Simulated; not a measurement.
**Data sheet: Fe (DFT)**

Fe:
```cif
data_Fe
_chemical_formula_sum 'Fe1'
_space_group_name_H-M_alt 'P 1'
_space_group_IT_number 1
_cell_length_a 2.38265
_cell_length_b 2.38265
_cell_length_c 2.38265
_cell_angle_alpha 109.471
_cell_angle_beta 109.471
_cell_angle_gamma 109.471
loop_
_space_group_symop_operation_xyz
  'x, y, z'
loop_
_atom_site_label
_atom_site_type_symbol
_atom_site_fract_x
_atom_site_fract_y
_atom_site_fract_z
_atom_site_occupancy
Fe1 Fe 0.00000 0.00000 0.00000 1
```
Starting moments (μB, in the order of the atoms Fe): 2.1.

Space group Im-3m (No. 229), bcc (W type); conventional cell a = b = c = 2.7512 Å, α = β = γ = 90.00°.

Method: LDA in a plane-wave PAW code. Structure relaxed to zero pressure with the same functional. Other levels are named where they apply.

Cell and energy:

```json
{
  "volume_per_atom": "10.41 Å³",
  "density": "8.91 g/cm³"
}
```

Electronic structure:

```json
{
  "electronic_character": "metallic (no gap)",
  "Density of states at the Fermi level": "0.97 states/eV per atom (mean over ±0.08 eV)"
}
```

Magnetism:

```json
{
  "magnetic_order": "ferromagnetic",
  "net_moment": "2.01 μB per atom"
}
```

Measured values beside these (the calculation is for a static lattice, so differences also hold thermal and zero-point effects unless the basis says static lattice):

| quantity | measured | LDA | basis and source |
|---|---|---|---|
| a (Å) | 2.853 | 2.751 | static lattice; 0 K; static lattice: zero-point anharmonic expansion removed; as given in Daniel Mejia-Rodriguez, S. B. Trickey, Physical review. B. (2018), arXiv:1807.09216 |

The cell was relaxed with LDA under the symmetry of its start. Magnetic state: ferromagnetic, chosen from 3 collinear starts compared on coarse meshes (ties went to the first, and starts can fall back to one state), not a proven ground state. Textbook magnetic order: ferromagnetic.

Potentials: the earlier of the program's two PAW sets. The files were generated under PBE; for other functionals the program regenerates the frozen cores, and for LDA and PBEsol the local potential too.
